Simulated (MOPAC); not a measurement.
# C6H14 (3-methylpentane): PM6-ORG

Aim: the adiabatic ionisation energy of C6H14 (3-methylpentane) at PM6-ORG, from 2 runs. 

Program for the calculation: MOPAC 23.2.5.

4 further runs of the same task are left out: 1 that didn't finish, 3 set aside as unsound or not needed.

**The experiment to reproduce.**

From CRC Handbook of Chemistry and Physics, for the gas at 298.15 K: heat of formation -41.1 kcal/mol.

The runs below are set against these values where they give the same quantity.

**1. Starting point**

The species is C6H14 (20 atoms), meant as a singlet with charge 0. SMILES: `CCC(C)CC`. All atoms were displaced at random from a relaxed shape. The run starts from this shape.

Some bond lengths: C1–C2 1.512 Å, C2–C3 1.547 Å, C3–C4 1.508 Å, C3–C5 1.542 Å, C5–C6 1.528 Å, C1–H7 1.107 Å, C1–H8 1.053 Å, C1–H9 1.083 Å, C2–H10 1.085 Å, C2–H11 1.088 Å, C3–H12 1.103 Å, C4–H13 1.073 Å, C4–H14 1.128 Å, C4–H15 1.073 Å, C5–H16 1.102 Å, C5–H17 1.087 Å. Some angles: C1–C2–C3 115.2°, C2–C3–C4 112.6°, C2–C3–C5 110.4°, C4–C3–C5 111.3°, C3–C5–C6 113.0°, C1–C2–H10 109.1°, C1–C2–H11 109.0°, C3–C2–H10 107.7°, C3–C2–H11 107.7°, C2–C1–H7 110.4°.

**2. A geometry optimisation at PM6-ORG**

File c6h14.mop:

```
PM6-ORG MULLIK GNORM=0.02 DISP PRECISE CYCLES=300 AUX(PRECISION=9) THREADS=1
C6H14

C 1.155262 1 1.074141 1 -1.652493 1
C 1.475622 1 0.563409 1 -0.265553 1
C 0.378507 1 -0.314591 1 0.382203 1
C 0.091397 1 -1.562273 1 -0.413900 1
C -0.903878 1 0.509701 1 0.611732 1
C -1.885460 1 -0.164997 1 1.569612 1
H 0.242806 1 1.700211 1 -1.632191 1
H 1.939338 1 1.665766 1 -2.032427 1
H 0.971787 1 0.251906 1 -2.332642 1
H 1.651730 1 1.408875 1 0.391867 1
H 2.389359 1 -0.025838 1 -0.307266 1
H 0.764369 1 -0.593717 1 1.376726 1
H -0.493234 1 -2.247088 1 0.170199 1
H 1.070662 1 -2.066928 1 -0.654101 1
H -0.391530 1 -1.342257 1 -1.346071 1
H -1.415922 1 0.662970 1 -0.352387 1
H -0.658365 1 1.497443 1 0.993437 1
H -2.226118 1 -1.125493 1 1.174953 1
H -1.387086 1 -0.369469 1 2.537165 1
H -2.738713 1 0.466108 1 1.717909 1
```

Launch:

```
mopac c6h14.mop
```

c6h14.out:

```text
MOPAC v23.2.5
PM6-ORG CALCULATION RESULTS
[...]
 *  GNORM      - EXIT WHEN GRADIENT NORM DROPS BELOW 0.020
[...]
           Empirical Formula: C6 H14  =    20 atoms
      MOLECULAR POINT GROUP   :   C1
[...]
 CYCLE:     1 TIME:   0.008 TIME LEFT:  2.00D  GRAD.:    82.014 HEAT: -36.61873
[...]
 CYCLE:    84 TIME:   0.008 TIME LEFT:  2.00D  GRAD.:     0.013 HEAT: -39.94068
[...]
     SCF FIELD WAS ACHIEVED
[...]
                              SUM =        -39.94068 KCAL/MOL = FINAL HEAT OF FORMATION
          TOTAL ENERGY            =       -927.44742 EV
          ELECTRONIC ENERGY       =      -4629.43491 EV
          CORE-CORE REPULSION     =       3701.98749 EV
          COSMO AREA              =        148.23 SQUARE ANGSTROMS
          COSMO VOLUME            =        144.53 CUBIC ANGSTROMS
          GRADIENT NORM           =          0.01330          =       0.00297 PER ATOM
          IONIZATION POTENTIAL    =         11.554931 EV
          HOMO LUMO ENERGIES (EV) =        -11.555  4.291
          NO. OF FILLED LEVELS    =         19
          MOLECULAR WEIGHT        =         86.1766         POINT GROUP:  C1
[...]
                             CARTESIAN COORDINATES
   1    C        1.131561157     1.085323924    -1.655392889
   2    C        1.483607432     0.558276333    -0.260612748
   3    C        0.383459271    -0.299057321     0.399186633
   4    C        0.118456938    -1.579886077    -0.406436477
   5    C       -0.910748805     0.514019389     0.602670916
   6    C       -1.885588794    -0.170668872     1.566970284
   7    H        0.246387823     1.730198655    -1.639192929
   8    H        1.958222115     1.677161246    -2.060491154
   9    H        0.934515924     0.273635704    -2.363848806
  10    H        1.720931059     1.411773530     0.397041608
  11    H        2.413609803    -0.031971322    -0.322479584
  12    H        0.772358764    -0.599935699     1.396689832
  13    H       -0.531206714    -2.270038403     0.142206175
[...]
              NET ATOMIC CHARGES AND DIPOLE CONTRIBUTIONS
  ATOM NO.   TYPE          CHARGE      No. of ELECS.   s-Pop       p-Pop
    1          C          -0.156525        4.1565     0.97978     3.17675
    2          C          -0.094593        4.0946     1.00425     3.09034
    3          C          -0.009867        4.0099     1.01953     2.99034
    4          C          -0.169587        4.1696     0.98486     3.18473
    5          C          -0.092235        4.0922     1.00348     3.08875
    6          C          -0.159140        4.1591     0.98104     3.17810
    7          H           0.050267        0.9497     0.94973
    8          H           0.046645        0.9534     0.95336
    9          H           0.051357        0.9486     0.94864
   10          H           0.045624        0.9544     0.95438
   11          H           0.046530        0.9535     0.95347
   12          H           0.044652        0.9553     0.95535
[...]
 DIPOLE           X         Y         Z       TOTAL
 POINT-CHG.     0.042     0.023     0.048     0.067
 HYBRID        -0.050    -0.028    -0.067     0.088
 SUM           -0.008    -0.005    -0.020     0.022
[...]
 * JOB ENDED NORMALLY *
[...]
```

Wall time 0.22 s (1 thread of Intel Xeon 6975P-C (Granite Rapids), shared host).

Step by step:

| step | energy from the first frame kept (eV) | largest force (eV/Å) |
| --- | --- | --- |
| 0 | 0.0000 | 1.7126 |
| 4 | -0.1224 | 0.7118 |
| 8 | -0.1406 | 0.0924 |
| 12 | -0.1424 | 0.1263 |
| 16 | -0.1432 | 0.0313 |
| 20 | -0.1436 | 0.0185 |
| 24 | -0.1438 | 0.0113 |
| 28 | -0.1438 | 0.0081 |
| 32 | -0.1439 | 0.0064 |
| 36 | -0.1439 | 0.0044 |
| 40 | -0.1440 | 0.0054 |
| 44 | -0.1440 | 0.0026 |
| 48 | -0.1440 | 0.0038 |
| 52 | -0.1440 | 0.0028 |
| 56 | -0.1440 | 0.0015 |
| 60 | -0.1440 | 0.0015 |
| 64 | -0.1440 | 0.0012 |
| 68 | -0.1441 | 0.0015 |
| 72 | -0.1441 | 0.0007 |
| 76 | -0.1441 | 0.0016 |
| 80 | -0.1440 | 0.0060 |
| 83 | -0.1441 | 0.0002 |

After the run. Some bond lengths: C1–C2 1.532 Å, C2–C3 1.543 Å, C3–C4 1.536 Å, C3–C5 1.542 Å, C5–C6 1.533 Å, C1–H7 1.095 Å, C1–H8 1.094 Å, C1–H9 1.095 Å, C2–H10 1.103 Å, C2–H11 1.103 Å, C3–H12 1.112 Å, C4–H13 1.095 Å, C4–H14 1.095 Å, C4–H15 1.096 Å, C5–H16 1.104 Å, C5–H17 1.104 Å. Some angles: C1–C2–C3 114.6°, C2–C3–C4 111.2°, C2–C3–C5 111.2°, C4–C3–C5 111.4°, C3–C5–C6 112.4°, C1–C2–H10 109.0°, C1–C2–H11 109.1°, C3–C2–H10 109.2°, C3–C2–H11 109.1°, C2–C1–H7 112.0°.

**3. The doublet cation: a geometry optimisation at PM6-ORG**

File run.mop:

```
DOUBLET DISP GNORM=0.05 UHF CHARGE=1 CYCLES=300 PM6-ORG AUX(PRECISION=6) THREADS=1
optimise of C6H14

C      1.131561 +1     1.085324 +1    -1.655393 +1
C      1.483607 +1     0.558276 +1    -0.260613 +1
C      0.383459 +1    -0.299057 +1     0.399187 +1
C      0.118457 +1    -1.579886 +1    -0.406436 +1
C     -0.910749 +1     0.514019 +1     0.602671 +1
C     -1.885589 +1    -0.170669 +1     1.566970 +1
H      0.246388 +1     1.730199 +1    -1.639193 +1
H      1.958222 +1     1.677161 +1    -2.060491 +1
H      0.934516 +1     0.273636 +1    -2.363849 +1
H      1.720931 +1     1.411774 +1     0.397042 +1
H      2.413610 +1    -0.031971 +1    -0.322480 +1
H      0.772359 +1    -0.599936 +1     1.396690 +1
H     -0.531207 +1    -2.270038 +1     0.142206 +1
H      1.048854 +1    -2.117608 +1    -0.617928 +1
H     -0.366230 +1    -1.373105 +1    -1.367710 +1
H     -1.414933 +1     0.692581 +1    -0.362738 +1
H     -0.664559 +1     1.515061 +1     0.996652 +1
H     -2.257482 +1    -1.120671 +1     1.168175 +1
H     -1.417383 +1    -0.379703 +1     2.535039 +1
H     -2.756096 +1     0.466074 +1     1.752718 +1
```

Launch:

```
mopac run.mop
```

run.out, shortened:

```text
MOPAC v23.2.5
PM6-ORG CALCULATION RESULTS
[...]
 *  GNORM      - EXIT WHEN GRADIENT NORM DROPS BELOW 0.050
[...]
           Empirical Formula: C6 H14  =    20 atoms
      MOLECULAR POINT GROUP   :   C1
[...]
 CYCLE:     1 TIME:   0.023 TIME LEFT:  2.00D  GRAD.:   172.785 HEAT:  218.0039
[...]
 CYCLE:   137 TIME:   0.000 TIME LEFT:  2.00D  GRAD.:     0.047 HEAT:  186.1470
[...]
     SCF FIELD WAS ACHIEVED
[...]
                              SUM =        186.14695 KCAL/MOL = FINAL HEAT OF FORMATION
          TOTAL ENERGY            =       -917.56461 EV
          ELECTRONIC ENERGY       =      -4539.07620 EV
          CORE-CORE REPULSION     =       3621.51159 EV
          COSMO AREA              =        150.80 SQUARE ANGSTROMS
          COSMO VOLUME            =        147.96 CUBIC ANGSTROMS
          GRADIENT NORM           =          0.04741          =       0.01060 PER ATOM
          IONIZATION POTENTIAL    =         15.218313 EV
          ALPHA SOMO LUMO (EV)    =        -15.218 -6.162
          BETA  SOMO LUMO (EV)    =        -17.215 -7.163
          NO. OF ALPHA ELECTRONS  =         19
          NO. OF BETA  ELECTRONS  =         18
          MOLECULAR WEIGHT        =         86.1766         POINT GROUP:  C1
[...]
                             CARTESIAN COORDINATES
[...]
              NET ATOMIC CHARGES AND DIPOLE CONTRIBUTIONS
  ATOM NO.   TYPE          CHARGE      No. of ELECS.   s-Pop       p-Pop
    1          C          -0.143226        4.1432     0.97714     3.16609
    2          C          -0.178989        4.1790     1.01032     3.16867
    3          C           0.260089        3.7399     1.12304     2.61687
    4          C          -0.250740        4.2507     0.98954     3.26120
    5          C           0.098678        3.9013     1.10388     2.79744
    6          C          -0.224398        4.2244     0.98460     3.23980
    7          H           0.063375        0.9366     0.93662
    8          H           0.093248        0.9068     0.90675
    9          H           0.074707        0.9253     0.92529
   10          H           0.108250        0.8918     0.89175
   11          H           0.135843        0.8642     0.86416
   12          H           0.080416        0.9196     0.91958
[...]
                    (S**2)  =    0.755899
[...]
 * JOB ENDED NORMALLY *
[...]
```

It took 0.4 s on 1 thread of Intel Xeon 6975P-C (Granite Rapids), shared host.

Steps, from the record of the run:

| step | energy from the first frame kept (eV) | largest force (eV/Å) |
| --- | --- | --- |
| 0 | 0.0000 | 4.9057 |
| 6 | -1.1811 | 1.3920 |
| 12 | -1.3311 | 0.5289 |
| 18 | -1.3640 | 0.1325 |
| 24 | -1.3688 | 0.0810 |
| 30 | -1.3712 | 0.0254 |
| 36 | -1.3737 | 0.0408 |
| 42 | -1.3776 | 0.0409 |
| 48 | -1.3794 | 0.0158 |
| 54 | -1.3803 | 0.0189 |
| 60 | -1.3808 | 0.0279 |
| 66 | -1.3812 | 0.0138 |
| 72 | -1.3812 | 0.0041 |
| 78 | -1.3813 | 0.0108 |
| 84 | -1.3813 | 0.0042 |
| 90 | -1.3813 | 0.0189 |
| 96 | -1.3813 | 0.0042 |
| 102 | -1.3814 | 0.0054 |
| 108 | -1.3812 | 0.0166 |
| 114 | -1.3814 | 0.0053 |
| 120 | -1.3812 | 0.0272 |
| 126 | -1.3814 | 0.0035 |
| 132 | -1.3814 | 0.0019 |
| 136 | -1.3814 | 0.0011 |

After the run. Some bond lengths: C1–C2 1.528 Å, C2–C3 1.478 Å, C3–C4 1.472 Å, C5–C6 1.467 Å, C1–H7 1.097 Å, C1–H8 1.099 Å, C1–H9 1.098 Å, C2–H10 1.108 Å, C2–H11 1.119 Å, C3–H12 1.101 Å, C4–H13 1.102 Å, C4–H14 1.110 Å, C4–H15 1.104 Å, C5–H16 1.095 Å, C5–H17 1.094 Å, C6–H18 1.101 Å. Some angles: C1–C2–C3 116.6°, C2–C3–C4 121.7°, C1–C2–H10 110.6°, C1–C2–H11 109.9°, C3–C2–H10 111.8°, C3–C2–H11 104.7°, C2–C1–H7 112.0°, C2–C1–H8 110.2°, C2–C1–H9 112.4°, C2–C3–H12 116.3°. A long bond or contact: C3–C5 2.151 Å.

**4. What came out**

At PM6-ORG:

| quantity | value |
| --- | --- |
| run 1, PM6-ORG: total energy at the end | -34.08306 Eh |
| run 1, PM6-ORG: dipole moment | 0.02 D |
| run 1, PM6-ORG: HOMO energy | -11.55 eV |
| run 1, PM6-ORG: LUMO energy | 4.29 eV |
| run 1, PM6-ORG: HOMO–LUMO gap | 15.85 eV |
| run 1, PM6-ORG: dispersion energy | -147.71 kJ/mol |
| run 1, PM6-ORG: heat of formation | -39.9 kcal/mol |
| doublet cation: total energy at the end | -33.71988 Eh |
| doublet cation: HOMO energy (over α and β) | -15.22 eV |
| doublet cation: LUMO energy (over α and β) | -7.16 eV |
| doublet cation: dispersion energy | -150.63 kJ/mol |
| doublet cation: heat of formation | 186.1 kcal/mol |
| doublet cation: ⟨S²⟩ | 0.756 |
| adiabatic ionisation energy (to the doublet cation, no zero-point term) | 9.804 eV |

In words: The adiabatic ionisation energy (to the doublet cation, no zero-point term) is 9.80 eV (946 kJ/mol). The second species lost a bond as it relaxed, so this leads to another structure. The optimisation (run 1, PM6-ORG) took 83 steps and changed the energy by -0.144 eV. Mulliken charges (run 1, PM6-ORG) run from -0.21 on C4 to +0.07 on H15. The measured heat of formation at 298 K is -41.1 kcal/mol (CRC Handbook of Chemistry and Physics); the method is off by +1.1 kcal/mol. The optimisation (doublet cation) took 136 steps and changed the energy by -1.381 eV.
